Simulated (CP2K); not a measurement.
**NCO (SMILES [N]=C=O): UHF/cc-pVTZ**

Aim: the vertical ionisation energy of NCO at UHF/cc-pVTZ, from 2 runs. 

The results are computed with CP2K 2026.2.

1 further run of the same task is left out (it didn't finish).

**What was measured.**

NIST CCCBDB quotes, for the gas: dipole moment 0.64 D.

The results are compared with them further down.

## (1) The system as given

NCO has 3 atoms, charge 0, and is taken as a doublet. As SMILES, `[N]=C=O`. Geometry: relaxed at PBE0-D4/def2-TZVP.

Bond lengths: N1–C2 1.222 Å, C2–O3 1.171 Å. Angles: N1–C2–O3 180.0°.

## (2) The energy at UHF/cc-pVTZ

Contents of molecule.inp:

```
&GLOBAL
 PROJECT_NAME molecule
 RUN_TYPE ENERGY
 PRINT_LEVEL MEDIUM
&END GLOBAL

&FORCE_EVAL
 METHOD QUICKSTEP
 &DFT
  BASIS_SET_FILE_NAME ./cc_pvtz.basis
  POTENTIAL_FILE_NAME POTENTIAL
  MULTIPLICITY 2
  UKS T
  &QS
   METHOD GAPW
   EPS_DEFAULT 1.0E-10
  &END QS
  # real-space grids
  &MGRID
   CUTOFF 280
   REL_CUTOFF 50
   NGRIDS 4
  &END MGRID
  &POISSON
   PERIODIC NONE
   POISSON_SOLVER MULTIPOLE
  &END POISSON
  # self-consistent field
  &SCF
   SCF_GUESS ATOMIC
   EPS_SCF 1.0E-06
   MAX_SCF 80
   ADDED_MOS 3
   LEVEL_SHIFT 0.3
   &DIAGONALIZATION
    ALGORITHM STANDARD
   &END DIAGONALIZATION
   &MIXING
    METHOD DIRECT_P_MIXING
    ALPHA 0.4
   &END MIXING
  &END SCF
  # functional
  &XC
   &XC_FUNCTIONAL NONE
   &END XC_FUNCTIONAL
   &HF
    FRACTION 1
    &SCREENING
     EPS_SCHWARZ 1.0E-10
    &END SCREENING
    &MEMORY
     MAX_MEMORY 1050
    &END MEMORY
   &END HF
  &END XC
  # extra output
  &PRINT
   &MOMENTS
    PERIODIC F
    REFERENCE COM
    MAX_MOMENT 1
   &END MOMENTS
   &MO ON
    ENERGIES T
    OCCUPATION_NUMBERS T
    NDIGITS 6
    &EACH
     QS_SCF 0
    &END EACH
    ADD_LAST NUMERIC
   &END MO
   &LOWDIN ON
   &END LOWDIN
   &HIRSHFELD OFF
   &END HIRSHFELD
  &END PRINT
 &END DFT
 &SUBSYS
  # box in angstrom
  &CELL
   ABC 8.9 7.8 8.2
   PERIODIC NONE
  &END CELL
  &COORD
   SCALED T
   N    0.60801124   0.55385897   0.57013415
   C    0.49767416   0.49884615   0.49848780
   O    0.39198876   0.44614103   0.42986585
  &END COORD
  &KIND N
   BASIS_SET cc-pVTZ
   POTENTIAL ALL
   LEBEDEV_GRID 194
   RADIAL_GRID 100
  &END KIND
  &KIND C
   BASIS_SET cc-pVTZ
   POTENTIAL ALL
   LEBEDEV_GRID 194
   RADIAL_GRID 100
  &END KIND
  &KIND O
   BASIS_SET cc-pVTZ
   POTENTIAL ALL
   LEBEDEV_GRID 194
   RADIAL_GRID 100
  &END KIND
 &END SUBSYS
&END FORCE_EVAL
```

Run with:

```bash
OMP_NUM_THREADS=1 cp2k.psmp molecule.inp > molecule.out
```

The log of the run:

```text
CP2K| version string:                                       CP2K version 2026.2
[...]
 GLOBAL| Method name                                                        CP2K
[...]
 GLOBAL| Run type                                                         ENERGY
[...]
 DFT| Spin unrestricted (spin-polarized) Kohn-Sham calculation               UKS
 DFT| Multiplicity                                                             2
[...]
 DFT| Charge                                                                   0
[...]
 QS| Method:                                                                GAPW
[...]
 QS| Density cutoff [a.u.]:                                                140.0
[...]
 QS| Relative density cutoff [a.u.]:                                        25.0
[...]
                             - Atoms:                                          3
[...]
                             - Spherical basis functions:                     90
[...]
 Number of electrons:                                                         11
[...]
     1 P_Mix/Diag. 0.40E+00    9.9     0.34273616      -167.7211353933 -1.68E+02
[...]
    45 DIIS/Diag.  0.84E-05    0.3     0.00000085      -167.1909551510 -1.63E-10
  *** SCF run converged in    45 steps ***
[...]
  Overlap energy of the core charge distribution:               0.00001132194923
  Self energy of the core charge distribution:               -149.82244359010437
  Core Hamiltonian energy:                                    -21.62745557260989
  Hartree energy:                                              31.83887007670571
  Exchange-correlation energy:                                  0.00000000000000
  Hartree-Fock Exchange energy:                               -19.96900482199680
[...]
  Ideal and single determinant S**2 :                    0.750000       0.838281
[...]
                     Mulliken Population Analysis
 #  Atom  Element  Kind  Atomic population (alpha,beta) Net charge  Spin moment
       1     N        1         4.033335     3.148076    -0.181411     0.885259
       2     C        2         2.653018     2.999368     0.347614    -0.346350
       3     O        3         4.313647     3.852556    -0.166203     0.461091
 # Total charge and spin       11.000000    10.000000    -0.000000     1.000000
[...]
  Dipole moment [Debye]
    X= -0.6283151E+00 Y= -0.2769583E+00 Z= -0.3777022E+00  Total=      0.7836739
 ENERGY| Total FORCE_EVAL ( QS ) energy [hartree]           -167.190955150981523
[...]
```

Wall time 26 s (1 thread of Arm Neoverse V2, shared host); peak memory 0.43 GiB.

## (3) The singlet cation

Contents of molecule.xyz:

```xyz
3

N      0.968200     0.423100     0.579200
C     -0.013800    -0.006000    -0.008300
O     -0.954400    -0.417100    -0.571000
```

Contents of run.inp:

```
&GLOBAL
 PROJECT_NAME run
 RUN_TYPE ENERGY
 PRINT_LEVEL MEDIUM
&END GLOBAL
&FORCE_EVAL
 METHOD QUICKSTEP
 &DFT
  BASIS_SET_FILE_NAME ./cc_pvtz.basis
  POTENTIAL_FILE_NAME POTENTIAL
  CHARGE 1
  &QS
   METHOD GAPW
   EPS_DEFAULT 1.0E-10
  &END QS
  # plane-wave cutoff in Ry
  &MGRID
   CUTOFF 280
   REL_CUTOFF 50
   NGRIDS 4
  &END MGRID
  &POISSON
   PERIODIC NONE
   POISSON_SOLVER MULTIPOLE
  &END POISSON
  # self-consistent field
  &SCF
   SCF_GUESS ATOMIC
   EPS_SCF 1.0E-05
   MAX_SCF 40
   &OT
    MINIMIZER DIIS
    PRECONDITIONER FULL_ALL
   &END OT
   &OUTER_SCF
    EPS_SCF 1.0E-05
    MAX_SCF 5
   &END OUTER_SCF
  &END SCF
  &XC
   &XC_FUNCTIONAL NONE
   &END XC_FUNCTIONAL
   &HF
    FRACTION 1
    &SCREENING
     EPS_SCHWARZ 1.0E-10
    &END SCREENING
    &MEMORY
     MAX_MEMORY 1050
    &END MEMORY
   &END HF
  &END XC
  # extra output
  &PRINT
   &MOMENTS
    PERIODIC F
    REFERENCE COM
    MAX_MOMENT 1
   &END MOMENTS
   &MO_CUBES
    NLUMO 2
    NHOMO -1
    WRITE_CUBE F
   &END MO_CUBES
   &LOWDIN ON
   &END LOWDIN
   &HIRSHFELD OFF
   &END HIRSHFELD
   &MO_MOLDEN ON
    NDIGITS 8
    NLUMO 2
   &END MO_MOLDEN
  &END PRINT
 &END DFT
 # atoms, cell and kinds
 &SUBSYS
  # vacuum box
  &CELL
   ABC 8.9 7.8 8.2
   PERIODIC NONE
  &END CELL
  &TOPOLOGY
   COORD_FILE_NAME molecule.xyz
   COORD_FILE_FORMAT XYZ
   &CENTER_COORDINATES
   &END CENTER_COORDINATES
  &END TOPOLOGY
  &KIND N
   BASIS_SET cc-pVTZ
   POTENTIAL ALL
   LEBEDEV_GRID 194
   RADIAL_GRID 100
  &END KIND
  &KIND C
   BASIS_SET cc-pVTZ
   POTENTIAL ALL
   LEBEDEV_GRID 194
   RADIAL_GRID 100
  &END KIND
  &KIND O
   BASIS_SET cc-pVTZ
   POTENTIAL ALL
   LEBEDEV_GRID 194
   RADIAL_GRID 100
  &END KIND
 &END SUBSYS
&END FORCE_EVAL
```

Run with:

```bash
OMP_NUM_THREADS=1 cp2k.psmp -i run.inp > run.out 2>&1
```

The log of the run, shortened:

```text
CP2K| version string:                                       CP2K version 2026.2
[...]
 GLOBAL| Method name                                                        CP2K
[...]
 GLOBAL| Run type                                                         ENERGY
[...]
 DFT| Spin restricted Kohn-Sham (RKS) calculation                            RKS
 DFT| Multiplicity                                                             1
[...]
 DFT| Charge                                                                   1
[...]
 QS| Method:                                                                GAPW
[...]
 QS| Density cutoff [a.u.]:                                                140.0
[...]
 QS| Relative density cutoff [a.u.]:                                        25.0
[...]
                             - Atoms:                                          3
[...]
                             - Spherical basis functions:                     90
[...]
 Number of electrons:                                                         20
[...]
     1 OT DIIS     0.15E+00    9.9     0.45895934      -149.0160661682 -1.49E+02
[...]
    31 OT DIIS     0.15E+00    0.2     0.00000911      -166.7043366343 -3.19E-07
  *** SCF run converged in    31 steps ***
[...]
  Overlap energy of the core charge distribution:               0.00001132195783
  Self energy of the core charge distribution:               -149.82244359010437
  Core Hamiltonian energy:                                    -22.25114875135742
  Hartree energy:                                              32.58715860751482
  Exchange-correlation energy:                                  0.00000000000000
  Hartree-Fock Exchange energy:                               -19.56563018784704
[...]
 WARNING : did not converge in ot_eigensolver
 number of iterations          299  exceeded maximum
 current gradient / target gradient   1.9887401493980594E-005  /    1.0000000000000001E-005
[...]
                     Mulliken Population Analysis
 #  Atom  Element  Kind  Atomic population                           Net charge
[...]
  Dipole moment [Debye]
    X=  0.8415530E+00 Y=  0.3682509E+00 Z=  0.5025829E+00  Total=      1.0470959
[...]
 HOMO - LUMO gap [eV] :   11.613579
 ENERGY| Total FORCE_EVAL ( QS ) energy [hartree]           -166.704336634253593
[...]
```

Wall time 19 s (1 thread of Arm Neoverse V2, shared host); peak memory 0.42 GiB.

## (4) Outcome

At UHF/cc-pVTZ:

| quantity | value |
| --- | --- |
| doublet NCO: total energy | -167.19096 Eh |
| doublet NCO: dipole moment | 0.78 D |
| doublet NCO: HOMO energy (highest over α and β) | -12.28 eV |
| doublet NCO: LUMO energy (lowest over α and β) | -0.35 eV |
| doublet NCO: ⟨S²⟩ | 0.838 |
| singlet cation: total energy | -166.70434 Eh |
| singlet cation: HOMO energy | -23.27 eV |
| singlet cation: LUMO energy | -11.66 eV |
| singlet cation: HOMO–LUMO gap | 11.61 eV |
| vertical ionisation energy (to the singlet cation) | 13.242 eV |

**Reading.** Removing an electron at fixed nuclei costs 13.24 eV (1278 kJ/mol). Only the singlet of the ionised species was computed; a triplet could lie lower. At UHF/cc-pVTZ: The measured dipole moment is 0.64 D (NIST CCCBDB); the computed value is 0.14 D (22 %) too high.
